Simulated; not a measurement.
# Si2− (doublet): PBE, r2SCAN, B97M-V, PBE0, B3LYP, wB97M-V, B2PLYP over vertical spin and charge gaps, aug-cc-pVDZ, part 2 of 3

Gaussian basis; aug-cc-pVDZ, all electrons in the functionals, frozen cores in the correlation of double hybrids and RPA.

## Step 14: PBE0, charge 0, singlet

in.yaml reads:

```yaml
crystal:
  periodic: [false, false, false]
  atoms:
    - {symbol: Si, position_ang: [0.000000, 0.000000, 0.000000]}
    - {symbol: Si, position_ang: [0.000000, 0.000000, 2.171800]}
basis:
  gaussian: {orbitals: aug-cc-pVDZ}
magnetization: {spin_polarized: true, initial_magnetization: 0}
hamiltonian: {xc: {name: PBE0}}
output: {orbitals: {seedname: orbitals}}
```

Command:

```bash
$ dft run in.yaml --threads 1 --pin off --events-out ev --progress --plain --max-ram 2393MiB
```

The program printed, cut to the lines that bear on the results:

```text
Functional definition: PBE0
  name "PBE0"
  cite "Adamo & Barone, J. Chem. Phys. 110, 6158 (1999) doi:10.1063/1.478522"
  cite "Perdew, Burke & Ernzerhof, Phys. Rev. Lett. 77, 3865 (1996) doi:10.1103/PhysRevLett.77.3865"
  parent pbe
[...]
560 factors; integrals over basis functions are off by at most 7.3e-4 eV
[...]
mean field -15744.64589891 eV, -578.6050646805 hartree, gradient 6.7e-6 eV, S^2 1.018431; 17 other end points of the search recorded, 0 dependent functions left out
reference -15744.64593430 eV, -578.6050659812 hartree; 14, 14 occupied and 40, 40 virtual orbitals, 560 factors
Total energy: -15744.64593430 eV, -578.6050659812 hartree
```

Run time: 26 s. Hardware: 1 thread of Arm Neoverse V1, shared host.

From the report: ⟨S²⟩ of the determinant 1.018 (pure singlet: 0.00). The determinant is far from a pure spin state, so its energy mixes those of several spin states (harmless only where they are near-degenerate, as at dissociation).

From charge -1, doublet: +2.303 eV.

## Step 15: PBE0, charge 0, triplet

in.yaml, as its differences from that of step 14:

```diff
@@ -7,3 +7,3 @@
   gaussian: {orbitals: aug-cc-pVDZ}
-magnetization: {spin_polarized: true, initial_magnetization: 0}
+magnetization: {spin_polarized: true, initial_magnetization: 2}
 hamiltonian: {xc: {name: PBE0}}
```

Same command.

The program printed, cut to the lines that bear on the results:

```text
Functional definition: PBE0
  name "PBE0"
  cite "Adamo & Barone, J. Chem. Phys. 110, 6158 (1999) doi:10.1063/1.478522"
  cite "Perdew, Burke & Ernzerhof, Phys. Rev. Lett. 77, 3865 (1996) doi:10.1103/PhysRevLett.77.3865"
  parent pbe
[...]
560 factors; integrals over basis functions are off by at most 7.3e-4 eV
[...]
mean field -15744.87083647 eV, -578.6133309836 hartree, gradient 4.8e-6 eV, S^2 2.007446; 3 other end points of the search recorded, 0 dependent functions left out
reference -15744.87087063 eV, -578.6133322390 hartree; 15, 13 occupied and 39, 41 virtual orbitals, 560 factors
Total energy: -15744.87087063 eV, -578.6133322390 hartree
```

Run time: 6 s. Hardware: 1 thread of Arm Neoverse V1, shared host.

From the report: ⟨S²⟩ of the determinant 2.007 (pure triplet: 2.00).

From charge -1, doublet: +2.078 eV.

Orbitals, density, ELF and potential are computed afterwards from the orbital file.

Frontier orbitals at PBE0/aug-cc-pVDZ (alpha spin), with the share of their density that lies nearest to each atom:

| orbital | energy (eV) | lies on |
| --- | --- | --- |
| HOMO | -6.12 | Si1, Si2 about 50 % each |
| LUMO | -2.18 | Si1, Si2 about 50 % each |

ELF in a plane through or near 2 of the atoms.

Ten even steps from '0' (0.00) to '9' (0.99):
```
0000000000000000000000000000
0000001110001111000111000000
0001233322211221122233321000
0024566654333333334566654200
0135677765443333445677765310
0368899876555555556789988630
1589999975456776545799999851
3789999830116885101389999963
4799999426422883245259999974
4899999357751872587439999984
4899999366751872676439999984
4799999426522883356259999974
3689999831125885211389999863
1589999975456776545799999851
0368899876555555556789988630
0135677765443333445677765310
0024566554333333334556654200
0001223322211221122233321000
0000001110001111000111000000
0000000000000000000000000000
```
The map spans 7.4 Å across and 5.2 Å up, centred on the molecule. Atoms in the plane (x, y in Å): Si1 (-1.1, 0.0), Si2 (1.1, 0.0).

log10 of the density (e/Å³) in the same plane.

Ten even steps from ' ' (-3.9) to '@' (1.8):
```
      ......::::::::::::::::::::::::::::::::......      
  ......::::::::::--------------------::::::::::......  
....::::::::--------------------------------::::::::....
..::::::------============================------::::::..
..::::------================================------::::..
::::------====++++++++++++++++++++++++++++====------::::
::::--======++++++++++++++++++++++++++++++++======--::::
::----====++++****************************++++====----::
::----====++++**##%%%%##********##%%%%##**++++====----::
::--======++****%%@@@@%%********%%@@@@%%****++++==----::
::--======++****%%@@@@%%********%%@@@@%%****++++==----::
::----====++****##%%%%##********####%%##**++++====----::
::----====++++****************************++++====----::
::::--======++++++++++++++++++++++++++++++++======--::::
::::------====++++++++++++++++++++++++++++====------::::
..::::------================================------::::..
..::::::------============================------::::::..
....::::::::--------------------------------::::::::....
  ......::::::::::--------------------::::::::::......  
      ........::::::::::::::::::::::::::::........      
```
The map spans 7.4 Å across and 5.2 Å up, centred on the molecule. Atoms in the plane (x, y in Å): Si1 (-1.1, 0.0), Si2 (1.1, 0.0).

On the surface of density 0.002 e/bohr³ the electrostatic potential runs from -0.52 to 0.88 V.

The spin density lies nearest to Si1, Si2 about 50 % each.

## Step 16: B3LYP, charge -1, doublet

in.yaml reads:

```yaml
crystal:
  periodic: [false, false, false]
  atoms:
    - {symbol: Si, position_ang: [0.000000, 0.000000, 0.000000]}
    - {symbol: Si, position_ang: [0.000000, 0.000000, 2.171800]}
basis:
  gaussian: {orbitals: aug-cc-pVDZ}
total_charge: -1
magnetization: {spin_polarized: true, initial_magnetization: 1}
hamiltonian: {xc: {name: B3LYP}}
```

Launched as before.

The program printed, cut to the lines that bear on the results:

```text
Functional definition: B3LYP
  name "B3LYP"
  cite "Stephens, Devlin, Chabalowski & Frisch, J. Phys. Chem. 98, 11623 (1994) doi:10.1021/j100096a001"
  cite "Becke, Phys. Rev. A 38, 3098 (1988) doi:10.1103/PhysRevA.38.3098"
  cite "Lee, Yang & Parr, Phys. Rev. B 37, 785 (1988) doi:10.1103/PhysRevB.37.785"
  cite "Vosko, Wilk & Nusair, Can. J. Phys. 58, 1200 (1980) doi:10.1139/p80-159"
[...]
560 factors; integrals over basis functions are off by at most 7.3e-4 eV
[...]
mean field -15754.56661409 eV, -578.9696442389 hartree, gradient 1.8e-6 eV, S^2 0.752841; 9 other end points of the search recorded, 0 dependent functions left out
reference -15754.56677565 eV, -578.9696501764 hartree; 15, 14 occupied and 39, 40 virtual orbitals, 560 factors
Total energy: -15754.56677565 eV, -578.9696501764 hartree
```

Run time: 13 s. Hardware: 1 thread of Arm Neoverse V1, shared host.

From the report: ⟨S²⟩ of the determinant 0.753 (pure doublet: 0.75).

## Step 17: B3LYP, charge -1, quartet

in.yaml, as its differences from that of step 16:

```diff
@@ -8,3 +8,3 @@
 total_charge: -1
-magnetization: {spin_polarized: true, initial_magnetization: 1}
+magnetization: {spin_polarized: true, initial_magnetization: 3}
 hamiltonian: {xc: {name: B3LYP}}
```

Launched as before.

The program printed, cut to the lines that bear on the results:

```text
Functional definition: B3LYP
  name "B3LYP"
  cite "Stephens, Devlin, Chabalowski & Frisch, J. Phys. Chem. 98, 11623 (1994) doi:10.1021/j100096a001"
  cite "Becke, Phys. Rev. A 38, 3098 (1988) doi:10.1103/PhysRevA.38.3098"
  cite "Lee, Yang & Parr, Phys. Rev. B 37, 785 (1988) doi:10.1103/PhysRevB.37.785"
  cite "Vosko, Wilk & Nusair, Can. J. Phys. 58, 1200 (1980) doi:10.1139/p80-159"
[...]
560 factors; integrals over basis functions are off by at most 7.3e-4 eV
[...]
mean field -15752.84791050 eV, -578.9064830470 hartree, gradient 2.7e-6 eV, S^2 3.756512; 18 other end points of the search recorded, 0 dependent functions left out
reference -15752.84807398 eV, -578.9064890549 hartree; 16, 13 occupied and 38, 41 virtual orbitals, 560 factors
Total energy: -15752.84807398 eV, -578.9064890549 hartree
```

Wall time 31 s (1 thread of Arm Neoverse V1, shared host).

From the report: ⟨S²⟩ of the determinant 3.757 (pure quartet: 3.75).

From charge -1, doublet: +1.719 eV.

## Step 18: B3LYP, charge 0, singlet

in.yaml, as its differences from that of step 17:

```diff
@@ -7,4 +7,3 @@
   gaussian: {orbitals: aug-cc-pVDZ}
-total_charge: -1
-magnetization: {spin_polarized: true, initial_magnetization: 3}
+magnetization: {spin_polarized: true, initial_magnetization: 0}
 hamiltonian: {xc: {name: B3LYP}}
```

The command is unchanged.

The program printed, cut to the lines that bear on the results:

```text
Functional definition: B3LYP
  name "B3LYP"
  cite "Stephens, Devlin, Chabalowski & Frisch, J. Phys. Chem. 98, 11623 (1994) doi:10.1021/j100096a001"
  cite "Becke, Phys. Rev. A 38, 3098 (1988) doi:10.1103/PhysRevA.38.3098"
  cite "Lee, Yang & Parr, Phys. Rev. B 37, 785 (1988) doi:10.1103/PhysRevB.37.785"
  cite "Vosko, Wilk & Nusair, Can. J. Phys. 58, 1200 (1980) doi:10.1139/p80-159"
[...]
560 factors; integrals over basis functions are off by at most 7.3e-4 eV
[...]
mean field -15752.28597071 eV, -578.8858321405 hartree, gradient 3.3e-6 eV, S^2 1.008334; 21 other end points of the search recorded, 0 dependent functions left out
reference -15752.28617508 eV, -578.8858396511 hartree; 14, 14 occupied and 40, 40 virtual orbitals, 560 factors
Total energy: -15752.28617508 eV, -578.8858396511 hartree
```

Run time: 31 s. Hardware: 1 thread of Arm Neoverse V1, shared host.

From the report: ⟨S²⟩ of the determinant 1.008 (pure singlet: 0.00). The determinant is far from a pure spin state, so its energy mixes those of several spin states (harmless only where they are near-degenerate, as at dissociation).

From charge -1, doublet: +2.281 eV.

## Step 19: B3LYP, charge 0, triplet

in.yaml, as its differences from that of step 18:

```diff
@@ -7,3 +7,3 @@
   gaussian: {orbitals: aug-cc-pVDZ}
-magnetization: {spin_polarized: true, initial_magnetization: 0}
+magnetization: {spin_polarized: true, initial_magnetization: 2}
 hamiltonian: {xc: {name: B3LYP}}
```

Same command.

The program printed, cut to the lines that bear on the results:

```text
Functional definition: B3LYP
  name "B3LYP"
  cite "Stephens, Devlin, Chabalowski & Frisch, J. Phys. Chem. 98, 11623 (1994) doi:10.1021/j100096a001"
  cite "Becke, Phys. Rev. A 38, 3098 (1988) doi:10.1103/PhysRevA.38.3098"
  cite "Lee, Yang & Parr, Phys. Rev. B 37, 785 (1988) doi:10.1103/PhysRevB.37.785"
  cite "Vosko, Wilk & Nusair, Can. J. Phys. 58, 1200 (1980) doi:10.1139/p80-159"
[...]
560 factors; integrals over basis functions are off by at most 7.3e-4 eV
[...]
mean field -15752.45373210 eV, -578.8919972579 hartree, gradient 1.2e-6 eV, S^2 2.004606; 4 other end points of the search recorded, 0 dependent functions left out
reference -15752.45393500 eV, -578.8920047145 hartree; 15, 13 occupied and 39, 41 virtual orbitals, 560 factors
Total energy: -15752.45393500 eV, -578.8920047145 hartree
```

Run time: 7.5 s. Hardware: 1 thread of Arm Neoverse V1, shared host.

From the report: ⟨S²⟩ of the determinant 2.005 (pure triplet: 2.00).

From charge -1, doublet: +2.113 eV.

## Step 20: wB97M-V, charge -1, doublet

in.yaml reads:

```yaml
crystal:
  periodic: [false, false, false]
  atoms:
    - {symbol: Si, position_ang: [0.000000, 0.000000, 0.000000]}
    - {symbol: Si, position_ang: [0.000000, 0.000000, 2.171800]}
basis:
  gaussian: {orbitals: aug-cc-pVDZ}
total_charge: -1
magnetization: {spin_polarized: true, initial_magnetization: 1}
hamiltonian: {xc: {name: wB97M-V}}
output: {forces: true, orbitals: {seedname: orbitals}}
```

The command is unchanged.

The program printed:

```text
Functional definition: wB97M-V
  name "wB97M-V"
  cite "Mardirossian & Head-Gordon, J. Chem. Phys. 144, 214110 (2016) doi:10.1063/1.4952647"
  cite "Becke, J. Chem. Phys. 107, 8554 (1997) doi:10.1063/1.475007"
  cite "Vydrov & Van Voorhis, J. Chem. Phys. 133, 244103 (2010) doi:10.1063/1.3521275"
  # Of w^i u^j: cxij and so on, Table III.
  parameter omega = 0.3/bohr
  parameter cx = 0.15
  parameter cx01 = 1.007
  parameter cx10 = 0.259
  parameter css00 = 0.443
  parameter css04 = -1.437
  parameter css10 = -4.535
  parameter css20 = -3.390
  parameter css43 = 4.278
  parameter cos00 = 1.000
  parameter cos10 = 1.358
  parameter cos20 = 2.924
  parameter cos21 = -8.812
  parameter cos60 = -1.390
  parameter cos61 = 9.142
  parameter b = 6.0
  parameter c = 0.01
  gx(w, u) = 1 - cx + cx01*u + cx10*w
  gss(w, u) = css00 + css04*u^4 + css10*w + css20*w^2 + css43*w^4*u^3
  gos(w, u) = cos00 + cos10*w + (cos20 + cos21*u)*w^2 + (cos60 + cos61*u)*w^6
  exchange = spin_sum(e_x_unif_sr(omega)*gx(b97_w, b97_u_x)) + cx*exact_x_sr(omega) + exact_x_lr(omega)
  correlation = spin_sum(e_c_pw_mod_same_spin*gss(b97_w, b97_u_same))
      + integral(e_c_pw_mod_opposite_spin*gos(b97_w_opposite, b97_u_opposite)) + vv10(b, c)
560 factors; integrals over basis functions are off by at most 7.3e-4 eV
248 factors; integrals over basis functions are off by at most 1.3e-5 eV
mean field evaluation 1: about -15751.9433 eV, gradient 4.7e0 eV
mean field evaluation 2: about -15752.2478 eV, gradient 2.3e0 eV
mean field evaluation 4: about -15752.3039 eV, gradient 1.6e-1 eV
mean field evaluation 8: about -15752.3062 eV, gradient 1.0e-2 eV
mean field evaluation 16: about -15752.3283 eV, gradient 3.1e-1 eV
mean field evaluation 32: about -15752.5716 eV, gradient 5.9e-6 eV
mean field -15752.57164507 eV, -578.8963304797 hartree, gradient 5.7e-7 eV, S^2 0.752058; 4 other end points of the search recorded, 0 dependent functions left out
the calculation of the forces begins
reference -15752.57167439 eV, -578.8963315571 hartree; 15, 14 occupied and 39, 40 virtual orbitals, 560 factors
Total energy: -15752.57167439 eV, -578.8963315571 hartree
Atom 0 at     0.000000     0.000000     0.000000 Å, force     0.000000     0.000000    -0.044014 eV/Å
Atom 1 at     0.000000     0.000000     2.171800 Å, force    -0.000000    -0.000000     0.044014 eV/Å
Dipole moment:    -0.000000     0.000000     0.000000 e Å
```

Wall time 24 s (1 thread of Arm Neoverse V1, shared host).

From the report: ⟨S²⟩ of the determinant 0.752 (pure doublet: 0.75).

## Step 21: wB97M-V, charge -1, quartet

in.yaml, as its differences from that of step 20:

```diff
@@ -8,4 +8,4 @@
 total_charge: -1
-magnetization: {spin_polarized: true, initial_magnetization: 1}
+magnetization: {spin_polarized: true, initial_magnetization: 3}
 hamiltonian: {xc: {name: wB97M-V}}
-output: {forces: true, orbitals: {seedname: orbitals}}
+output: {orbitals: {seedname: orbitals}}
```

Launched as before.

The program printed, cut to the lines that bear on the results:

```text
Functional definition: wB97M-V
  name "wB97M-V"
  cite "Mardirossian & Head-Gordon, J. Chem. Phys. 144, 214110 (2016) doi:10.1063/1.4952647"
  cite "Becke, J. Chem. Phys. 107, 8554 (1997) doi:10.1063/1.475007"
  cite "Vydrov & Van Voorhis, J. Chem. Phys. 133, 244103 (2010) doi:10.1063/1.3521275"
  # Of w^i u^j: cxij and so on, Table III.
[...]
  gx(w, u) = 1 - cx + cx01*u + cx10*w
[...]
560 factors; integrals over basis functions are off by at most 7.3e-4 eV
248 factors; integrals over basis functions are off by at most 1.3e-5 eV
[...]
mean field -15750.75694296 eV, -578.8296414072 hartree, gradient 3.7e-6 eV, S^2 3.756083; 8 other end points of the search recorded, 0 dependent functions left out
reference -15750.75697255 eV, -578.8296424948 hartree; 16, 13 occupied and 38, 41 virtual orbitals, 560 factors
Total energy: -15750.75697255 eV, -578.8296424948 hartree
```

Wall time 39 s (1 thread of Arm Neoverse V1, shared host).

From the report: ⟨S²⟩ of the determinant 3.756 (pure quartet: 3.75).

From charge -1, doublet: +1.815 eV.

## Step 22: wB97M-V, charge 0, singlet

in.yaml, as its differences from that of step 21:

```diff
@@ -7,4 +7,3 @@
   gaussian: {orbitals: aug-cc-pVDZ}
-total_charge: -1
-magnetization: {spin_polarized: true, initial_magnetization: 3}
+magnetization: {spin_polarized: true, initial_magnetization: 0}
 hamiltonian: {xc: {name: wB97M-V}}
```

Same command.

The program printed, cut to the lines that bear on the results:

```text
Functional definition: wB97M-V
  name "wB97M-V"
  cite "Mardirossian & Head-Gordon, J. Chem. Phys. 144, 214110 (2016) doi:10.1063/1.4952647"
  cite "Becke, J. Chem. Phys. 107, 8554 (1997) doi:10.1063/1.475007"
  cite "Vydrov & Van Voorhis, J. Chem. Phys. 133, 244103 (2010) doi:10.1063/1.3521275"
  # Of w^i u^j: cxij and so on, Table III.
[...]
  gx(w, u) = 1 - cx + cx01*u + cx10*w
[...]
560 factors; integrals over basis functions are off by at most 7.3e-4 eV
248 factors; integrals over basis functions are off by at most 1.3e-5 eV
[...]
mean field -15750.31275654 eV, -578.8133178574 hartree, gradient 3.6e-6 eV, S^2 1.002333; 8 other end points of the search recorded, 0 dependent functions left out
reference -15750.31281324 eV, -578.8133199412 hartree; 14, 14 occupied and 40, 40 virtual orbitals, 560 factors
Total energy: -15750.31281324 eV, -578.8133199412 hartree
```

It took 33 s on 1 thread of Arm Neoverse V1, shared host.

From the report: ⟨S²⟩ of the determinant 1.002 (pure singlet: 0.00). The determinant is far from a pure spin state, so its energy mixes those of several spin states (harmless only where they are near-degenerate, as at dissociation).

From charge -1, doublet: +2.259 eV.

(Part 2 of 3 ends here.)
